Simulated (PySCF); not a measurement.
# C₄H₇F: fields and orbitals

Aim: take C₄H₇F and see where an electron leaves and enters, localise its valence orbitals and analyse its density (charges, bond critical points, surface potential).

Computed with PySCF 2.14.0. Level: levels as typed in each script, gas phase, geometry from GFN2-xTB.

**1. The system as given**

SMILES `C/C=C/CF`, 12 atoms, charge 0, spin multiplicity 1.

Bond lengths: C1–C2 1.490 Å, C1–H6 1.087 Å, C1–H7 1.090 Å, C1–H8 1.088 Å, C2–C3 1.322 Å, C2–H9 1.082 Å, C3–C4 1.496 Å, C3–H10 1.082 Å, C4–F5 1.372 Å, C4–H11 1.098 Å, C4–H12 1.098 Å. Angles: C2–C1–H6 111.2°, C2–C1–H7 110.1°, C2–C1–H8 110.1°, H6–C1–H7 108.9°, H6–C1–H8 109.0°, H7–C1–H8 107.5°, C1–C2–C3 124.5°, C1–C2–H9 115.9°, C3–C2–H9 119.6°, C2–C3–C4 125.0°, C2–C3–H10 121.4°, C4–C3–H10 113.6°, C3–C4–F5 112.3°, C3–C4–H11 111.0°, C3–C4–H12 111.0°, F5–C4–H11 106.8°, F5–C4–H12 106.5°, H11–C4–H12 109.0°.

Geometry (Å):

```xyz
12
charge 0, multiplicity 1
C     2.3811    0.1281   -0.0002
C     0.9009    0.2983    0.0011
C     0.0329   -0.6987   -0.0002
C    -1.4543   -0.5404    0.0006
F    -1.8388    0.7771   -0.0006
H     2.6551   -0.9239   -0.0016
H     2.8121    0.6073   -0.8798
H     2.8133    0.6051    0.8775
H     0.5430    1.3190    0.0031
H     0.3585   -1.7302   -0.0022
H    -1.8973   -0.9989    0.8940
H    -1.8985   -0.9966   -0.8940
```

**2. Removing and adding an electron (M06-2X/def2-svp)**

Input file input.py:

```python
import numpy as np
from pyscf import gto, scf, dft
from pyscf.scf import atom_ks, atom_hf
from scipy.linalg import block_diag

def solve(mol, dm0=None, hcore=None):
    mf = (dft.UKS if mol.spin else dft.RKS)(mol, xc='m062x')
    mf.grids.level = 3
    mf = mf.density_fit(auxbasis='def2-universal-jkfit')
    mf.conv_tol, mf.max_cycle = 1e-8, 80
    if hcore is not None:
        mf.get_hcore = lambda *args: hcore
    mf.kernel(dm0)
    if not mf.converged:
        mf = mf.newton().run(mf.mo_coeff, mf.mo_occ, max_cycle=30)
    assert mf.converged, 'SCF not converged'
    return mf

mol = gto.M(atom='''
C      2.38109     0.12815    -0.00019
C      0.90089     0.29829     0.00112
C      0.03292    -0.69873    -0.00016
C     -1.45434    -0.54037     0.00065
F     -1.83884     0.77712    -0.00061
H      2.65510    -0.92389    -0.00165
H      2.81211     0.60734    -0.87978
H      2.81330     0.60508     0.87749
H      0.54303     1.31904     0.00307
H      0.35846    -1.73019    -0.00215
H     -1.89732    -0.99886     0.89402
H     -1.89853    -0.99657    -0.89402
''', basis='def2-svp', charge=0, spin=0, verbose=4)
mf = solve(mol)
out = dict(e0=mf.e_tot, dm0=mf.make_rdm1(), c=mf.mo_coeff, occ=mf.mo_occ, eps=mf.mo_energy)
for name, dq, spin in [('cation', 1, 1), ('anion', -1, 1)]:
    ion = mol.copy().set(charge=mol.charge + dq, spin=spin).build()
    mi = solve(ion)
    if spin and dq > 0 and mol.nao < 130:
        c, _, stable, _ = mi.stability(return_status=True)
        if not stable:
            mi = solve(ion, mi.make_rdm1(c, mi.mo_occ))
    print(name, 'vertical energy change / eV', (mi.e_tot - mf.e_tot) * 27.211386)
    out.update({'e_' + name: mi.e_tot, 'dm_' + name: mi.make_rdm1(), 's2_' + name: mi.spin_square()[0], 'eps_' + name: mi.mo_energy, 'occ_' + name: mi.mo_occ})
# spherically averaged free atoms, for the promolecule
atm = atom_ks.get_atm_nrks(mol, xc='m062x')
pro = block_diag(*[(atm[a[0]][2] * atm[a[0]][3]) @ atm[a[0]][2].T for a in mol._atom])
np.savez('result.npz', pro=pro, **out)
```

Command:

```console
> OMP_NUM_THREADS=1 python input.py
```

What it wrote:

```text
[ENV] PYSCF_TMPDIR <dir>
[ENV] PYSCF_MAX_MEMORY 1375
[INPUT] verbose = 4
[INPUT] num. atoms = 12
[INPUT] num. electrons = 40
[INPUT] charge = 0
[INPUT] spin (= nelec alpha-beta = 2S) = 0
[INPUT] symmetry False subgroup None
[INPUT] Mole.unit = angstrom
[INPUT] Symbol           X                Y                Z      unit          X                Y                Z       unit  Magmom
[INPUT]  1 C      2.381090000000   0.128150000000  -0.000190000000 AA    4.499607977941   0.242168402863  -0.000359047964 Bohr   0.0
[INPUT]  2 C      0.900890000000   0.298290000000   0.001120000000 AA    1.702435368359   0.563686405697   0.002116493260 Bohr   0.0
[INPUT]  3 C      0.032920000000  -0.698730000000  -0.000160000000 AA    0.062209784021  -1.320408335017  -0.000302356180 Bohr   0.0
[INPUT]  4 C     -1.454340000000  -0.540370000000   0.000650000000 AA   -2.748304292000  -1.021151305931   0.001228321981 Bohr   0.0
[INPUT]  5 F     -1.838840000000   0.777120000000  -0.000610000000 AA   -3.474903986895   1.468543965922  -0.001152732936 Bohr   0.0
[INPUT]  6 H      2.655100000000  -0.923890000000  -0.001650000000 AA    5.017411833333  -1.745899069224  -0.003118048106 Bohr   0.0
[INPUT]  7 H      2.812110000000   0.607340000000  -0.879780000000 AA    5.314117732151   1.147706264493  -1.662543249870 Bohr   0.0
[INPUT]  8 H      2.813300000000   0.605080000000   0.877490000000 AA    5.316366506239   1.143435483452   1.658215777045 Bohr   0.0
[INPUT]  9 H      0.543030000000   1.319040000000   0.003070000000 AA    1.026177977423   2.492624347346   0.005801459202 Bohr   0.0
[INPUT] 10 H      0.358460000000  -1.730190000000  -0.002150000000 AA    0.677391226612  -3.269585243461  -0.004062911168 Bohr   0.0
[INPUT] 11 H     -1.897320000000  -0.998860000000   0.894020000000 AA   -3.585415170660  -1.887571836783   1.689452949884 Bohr   0.0
[INPUT] 12 H     -1.898530000000  -0.996570000000  -0.894020000000 AA   -3.587701739271  -1.883244363958  -1.689452949884 Bohr   0.0

nuclear repulsion = 169.746292327503
number of shells = 51
number of NR pGTOs = 169
number of NR cGTOs = 105
basis = def2-svp
ecp = {}

******** <class 'pyscf.df.df_jk.DFRKS'> ********
method = DFRKS
initial guess = minao
damping factor = 0
level_shift factor = 0
DIIS = <class 'pyscf.scf.diis.CDIIS'>
diis_start_cycle = 1
diis_space = 8
diis_damp = 0
SCF conv_tol = 1e-08
SCF conv_tol_grad = None
SCF max_cycles = 80
direct_scf = False
XC library pyscf.dft.libxc version 7.0.0
    S. Lehtola, C. Steigemann, M. J.T. Oliveira, and M. A.L. Marques.,  SoftwareX 7, 1–5 (2018)
XC functionals = m062x
    Y. Zhao and D. G. Truhlar.,  Theor. Chem. Acc. 120, 215 (2008)
    Y. Zhao and D. G. Truhlar.,  Theor. Chem. Acc. 120, 215 (2008)
radial grids:
    Treutler-Ahlrichs [JCP 102, 346 (1995); DOI:10.1063/1.469408] (M4) radial grids

becke partition: Becke, JCP 88, 2547 (1988); DOI:10.1063/1.454033
pruning grids: <function nwchem_prune at 0xe30611bfb600>
grids dens level: 3
symmetrized grids: False
atomic radii adjust function: <function treutler_atomic_radii_adjust at 0xe30611c34540>
small_rho_cutoff = 0
Set gradient conv threshold to 0.0001
Initial guess from minao.
tot grids = 139392
******** <class 'pyscf.df.df.DF'> ********
auxbasis = def2-universal-jkfit
init E= -256.707761946729
[... the frontier-level lines of each cycle are left out ...]
cycle= 1 E= -256.089211510442  delta_E= 0.619  |g|= 0.492  |ddm|= 3.29
cycle= 2 E= -256.092805009135  delta_E= -0.00359  |g|= 0.522  |ddm|= 0.91
cycle= 3 E= -256.139194092326  delta_E= -0.0464  |g|= 0.0485  |ddm|= 0.468
cycle= 4 E= -256.139551758254  delta_E= -0.000358  |g|= 0.0289  |ddm|= 0.0632
cycle= 5 E= -256.13975446831  delta_E= -0.000203  |g|= 0.00598  |ddm|= 0.0294
cycle= 6 E= -256.139762607155  delta_E= -8.14e-06  |g|= 0.00186  |ddm|= 0.00683
cycle= 7 E= -256.139763508323  delta_E= -9.01e-07  |g|= 0.000205  |ddm|= 0.00209
cycle= 8 E= -256.139763523451  delta_E= -1.51e-08  |g|= 6.17e-05  |ddm|= 0.000489
cycle= 9 E= -256.139763524414  delta_E= -9.63e-10  |g|= 1.63e-05  |ddm|= 8.09e-05
Extra cycle  E= -256.139763524453  delta_E= -3.91e-11  |g|= 1.21e-05  |ddm|= 3.29e-05
converged SCF energy = -256.139763524453

******** <class 'pyscf.df.df_jk.DFUKS'> ********
method = DFUKS
initial guess = minao
damping factor = 0
level_shift factor = 0
DIIS = <class 'pyscf.scf.diis.CDIIS'>
diis_start_cycle = 1
diis_space = 8
diis_damp = 0
SCF conv_tol = 1e-08
SCF conv_tol_grad = None
SCF max_cycles = 80
direct_scf = False
number electrons alpha = 20  beta = 19
XC library pyscf.dft.libxc version 7.0.0
    S. Lehtola, C. Steigemann, M. J.T. Oliveira, and M. A.L. Marques.,  SoftwareX 7, 1–5 (2018)
XC functionals = m062x
    Y. Zhao and D. G. Truhlar.,  Theor. Chem. Acc. 120, 215 (2008)
    Y. Zhao and D. G. Truhlar.,  Theor. Chem. Acc. 120, 215 (2008)
radial grids:
    Treutler-Ahlrichs [JCP 102, 346 (1995); DOI:10.1063/1.469408] (M4) radial grids

becke partition: Becke, JCP 88, 2547 (1988); DOI:10.1063/1.454033
pruning grids: <function nwchem_prune at 0xe30611bfb600>
grids dens level: 3
symmetrized grids: False
atomic radii adjust function: <function treutler_atomic_radii_adjust at 0xe30611c34540>
small_rho_cutoff = 0
Set gradient conv threshold to 0.0001
tot grids = 139392
******** <class 'pyscf.df.df.DF'> ********
auxbasis = def2-universal-jkfit
init E= -256.707761946728


cycle= 1 E= -255.710291020164  delta_E= 0.997  |g|= 0.398  |ddm|= 2.31
cycle= 2 E= -255.708732495476  delta_E= 0.00156  |g|= 0.462  |ddm|= 0.867
cycle= 3 E= -255.787326285579  delta_E= -0.0786  |g|= 0.0439  |ddm|= 0.436
cycle= 4 E= -255.788278471765  delta_E= -0.000952  |g|= 0.018  |ddm|= 0.0632
cycle= 5 E= -255.78855436802  delta_E= -0.000276  |g|= 0.00542  |ddm|= 0.0273
cycle= 6 E= -255.788622582705  delta_E= -6.82e-05  |g|= 0.00298  |ddm|= 0.0139
cycle= 7 E= -255.788642687582  delta_E= -2.01e-05  |g|= 0.00106  |ddm|= 0.00959
...

cycle= 1 E= -255.918239598378  delta_E= 0.79  |g|= 0.474  |ddm|= 2.59
cycle= 2 E= -255.92593854592  delta_E= -0.0077  |g|= 0.481  |ddm|=  1.6
cycle= 3 E= -256.031687254825  delta_E= -0.106  |g|= 0.0286  |ddm|= 0.817
cycle= 4 E= -256.032015845166  delta_E= -0.000329  |g|= 0.0173  |ddm|= 0.0502
cycle= 5 E= -256.032166156845  delta_E= -0.00015  |g|= 0.00348  |ddm|= 0.0226
cycle= 6 E= -256.032174921301  delta_E= -8.76e-06  |g|= 0.00145  |ddm|= 0.0129
cycle= 7 E= -256.032176843279  delta_E= -1.92e-06  |g|= 0.000552  |ddm|= 0.00617
cycle= 8 E= -256.032177360977  delta_E= -5.18e-07  |g|= 0.00014  |ddm|= 0.00555
cycle= 9 E= -256.032177405691  delta_E= -4.47e-08  |g|= 7.35e-05  |ddm|= 0.00186
cycle= 10 E= -256.03217741181  delta_E= -6.12e-09  |g|= 2.17e-05  |ddm|= 0.000556
Extra cycle  E= -256.032177412884  delta_E= -1.07e-09  |g|= 1.57e-05  |ddm|= 0.000257
converged SCF energy = -256.032177412884  <S^2> = 0.75256147  2S+1 = 2.0025598
anion vertical energy change / eV 2.9275672101320738
Spherically averaged atomic KS for {'C', 'F', 'H'}

******** <class 'pyscf.scf.atom_ks.AtomSphAverageRKS'> ********
method = AtomSphAverageRKS
initial guess = vsap
damping factor = 0
level_shift factor = 0
diis_start_cycle = 1
diis_space = 12
SCF conv_tol = 1e-09
SCF conv_tol_grad = None
SCF max_cycles = 50
direct_scf = True
direct_scf_tol = 1e-13
XC library pyscf.dft.libxc version 7.0.0
    S. Lehtola, C. Steigemann, M. J.T. Oliveira, and M. A.L. Marques.,  SoftwareX 7, 1–5 (2018)
XC functionals = m062x
    Y. Zhao and D. G. Truhlar.,  Theor. Chem. Acc. 120, 215 (2008)
    Y. Zhao and D. G. Truhlar.,  Theor. Chem. Acc. 120, 215 (2008)
radial grids:
    Treutler-Ahlrichs [JCP 102, 346 (1995); DOI:10.1063/1.469408] (M4) radial grids

becke partition: Becke, JCP 88, 2547 (1988); DOI:10.1063/1.454033
pruning grids: <function nwchem_prune at 0xe30611bfb600>
grids dens level: 3
symmetrized grids: False
atomic radii adjust function: <function treutler_atomic_radii_adjust at 0xe30611c34540>
User specified grid scheme (100, 434)
small_rho_cutoff = 0
Set gradient conv threshold to 3.16228e-05
tot grids = 24752
init E= 132.149977426271
cycle= 1 E= 132.135585658105  delta_E= -0.0144  |g|=    0  |ddm|= 0.523
cycle= 2 E= 132.132408312947  delta_E= -0.00318  |g|=    0  |ddm|= 0.183
cycle= 3 E= 132.131473106369  delta_E= -0.000935  |g|=    0  |ddm|= 0.107
cycle= 4 E= 132.131282883037  delta_E= -0.00019  |g|=    0  |ddm|= 0.05
cycle= 5 E= 132.13122194747  delta_E= -6.09e-05  |g|=    0  |ddm|= 0.0255
cycle= 6 E= 132.131211546941  delta_E= -1.04e-05  |g|=    0  |ddm|= 0.0118
cycle= 7 E= 132.131208191663  delta_E= -3.36e-06  |g|=    0  |ddm|= 0.00594
cycle= 8 E= 132.131207626451  delta_E= -5.65e-07  |g|=    0  |ddm|= 0.00277
cycle= 9 E= 132.131207443879  delta_E= -1.83e-07  |g|=    0  |ddm|= 0.00138
cycle= 10 E= 132.131207413195  delta_E= -3.07e-08  |g|=    0  |ddm|= 0.000645
cycle= 11 E= 132.131207403281  delta_E= -9.91e-09  |g|=    0  |ddm|= 0.000322
cycle= 12 E= 132.131207401615  delta_E= -1.67e-09  |g|=    0  |ddm|= 0.00015
cycle= 13 E= 132.131207400965  delta_E= -6.5e-10  |g|=    0  |ddm|= 4.45e-05
Extra cycle  E= 132.131207400955  delta_E= -1.05e-11  |g|=    0  |ddm|= 1.19e-05
Atomic HF for atom  C  converged. SCF energy = 132.131207400955

******** <class 'pyscf.scf.atom_ks.AtomSphAverageRKS'> ********
method = AtomSphAverageRKS
initial guess = vsap
damping factor = 0
level_shift factor = 0
diis_start_cycle = 1
diis_space = 12
SCF conv_tol = 1e-09
SCF conv_tol_grad = None
SCF max_cycles = 50
direct_scf = True
direct_scf_tol = 1e-13
XC library pyscf.dft.libxc version 7.0.0
    S. Lehtola, C. Steigemann, M. J.T. Oliveira, and M. A.L. Marques.,  SoftwareX 7, 1–5 (2018)
XC functionals = m062x
    Y. Zhao and D. G. Truhlar.,  Theor. Chem. Acc. 120, 215 (2008)
    Y. Zhao and D. G. Truhlar.,  Theor. Chem. Acc. 120, 215 (2008)
radial grids:
    Treutler-Ahlrichs [JCP 102, 346 (1995); DOI:10.1063/1.469408] (M4) radial grids

becke partition: Becke, JCP 88, 2547 (1988); DOI:10.1063/1.454033
pruning grids: <function nwchem_prune at 0xe30611bfb600>
grids dens level: 3
symmetrized grids: False
atomic radii adjust function: <function treutler_atomic_radii_adjust at 0xe30611c34540>
User specified grid scheme (100, 434)
small_rho_cutoff = 0
Set gradient conv threshold to 3.16228e-05
tot grids = 25232
init E= 70.3095818047386
cycle= 1 E= 70.3080997199769  delta_E= -0.00148  |g|=    0  |ddm|= 0.0774
cycle= 2 E= 70.3080692202784  delta_E= -3.05e-05  |g|=    0  |ddm|= 0.0147
cycle= 3 E= 70.3080509238226  delta_E= -1.83e-05  |g|=    0  |ddm|= 0.00934
cycle= 4 E= 70.3080493146696  delta_E= -1.61e-06  |g|=    0  |ddm|= 0.00434
cycle= 5 E= 70.3080475708423  delta_E= -1.74e-06  |g|=    0  |ddm|= 0.00224
cycle= 6 E= 70.3080475403537  delta_E= -3.05e-08  |g|=    0  |ddm|= 0.000608
cycle= 7 E= 70.3080475069521  delta_E= -3.34e-08  |g|=    0  |ddm|= 0.000308
cycle= 8 E= 70.3080475063907  delta_E= -5.61e-10  |g|=    0  |ddm|= 8.3e-05
Extra cycle  E= 70.3080475060922  delta_E= -2.99e-10  |g|=    0  |ddm|= 6.08e-05
Atomic HF for atom  F  converged. SCF energy = 70.3080475060922

******** <class 'pyscf.scf.atom_ks.AtomSphAverageRKS'> ********
method = AtomSphAverageRKS
initial guess = vsap
damping factor = 0
level_shift factor = 0
diis_start_cycle = 1
diis_space = 12
SCF conv_tol = 1e-09
SCF conv_tol_grad = None
SCF max_cycles = 50
direct_scf = True
direct_scf_tol = 1e-13
XC library pyscf.dft.libxc version 7.0.0
    S. Lehtola, C. Steigemann, M. J.T. Oliveira, and M. A.L. Marques.,  SoftwareX 7, 1–5 (2018)
XC functionals = m062x
    Y. Zhao and D. G. Truhlar.,  Theor. Chem. Acc. 120, 215 (2008)
    Y. Zhao and D. G. Truhlar.,  Theor. Chem. Acc. 120, 215 (2008)
radial grids:
    Treutler-Ahlrichs [JCP 102, 346 (1995); DOI:10.1063/1.469408] (M4) radial grids

becke partition: Becke, JCP 88, 2547 (1988); DOI:10.1063/1.454033
pruning grids: <function nwchem_prune at 0xe30611bfb600>
grids dens level: 3
symmetrized grids: False
atomic radii adjust function: <function treutler_atomic_radii_adjust at 0xe30611c34540>
User specified grid scheme (100, 434)
small_rho_cutoff = 0
Set gradient conv threshold to 3.16228e-05
tot grids = 26240
init E= 169.338516548053
cycle= 1 E= 169.332780182726  delta_E= -0.00574  |g|=    0  |ddm|= 0.192
cycle= 2 E= 169.332691167144  delta_E= -8.9e-05  |g|=    0  |ddm|= 0.0225
cycle= 3 E= 169.332690657781  delta_E= -5.09e-07  |g|=    0  |ddm|= 0.00171
cycle= 4 E= 169.332690654477  delta_E= -3.3e-09  |g|=    0  |ddm|= 0.000138
cycle= 5 E= 169.33269065446  delta_E= -1.69e-11  |g|=    0  |ddm|= 5.53e-06
Extra cycle  E= 169.332690654456  delta_E= -4.46e-12  |g|=    0  |ddm|= 5.07e-06
Atomic HF for atom  H  converged. SCF energy = 169.332690654456
```

Wall time 7.4 min (1 thread of Arm Neoverse V1, shared host); peak memory 0.76 GiB.

The free atoms at the end serve only for the promolecule density; their printed energies are not used.

**3. Analysis of result.npz**

Fukui function at fixed geometry.

f⁺ (Hirshfeld-condensed), largest first: C2 (0.20), C3 (0.20) and H10 (0.09); the vertical electron affinity is −2.93 eV (negative: the extra electron isn't bound in the gas phase and is held by the finite basis). Orbital relaxation makes it negative in places (0.24 e in all).

```tsv
atom	f⁻	f⁺	charge
C1	+0.05	+0.05	−0.12
C2	+0.21	+0.20	−0.04
C3	+0.22	+0.20	−0.07
C4	+0.05	+0.05	+0.03
F5	+0.04	+0.03	−0.12
H6	+0.04	+0.04	+0.04
H7	+0.06	+0.07	+0.05
H8	+0.06	+0.06	+0.05
H9	+0.07	+0.09	+0.04
H10	+0.07	+0.09	+0.04
H11	+0.07	+0.07	+0.04
H12	+0.07	+0.07	+0.04
```

[end of part 1 of 3]
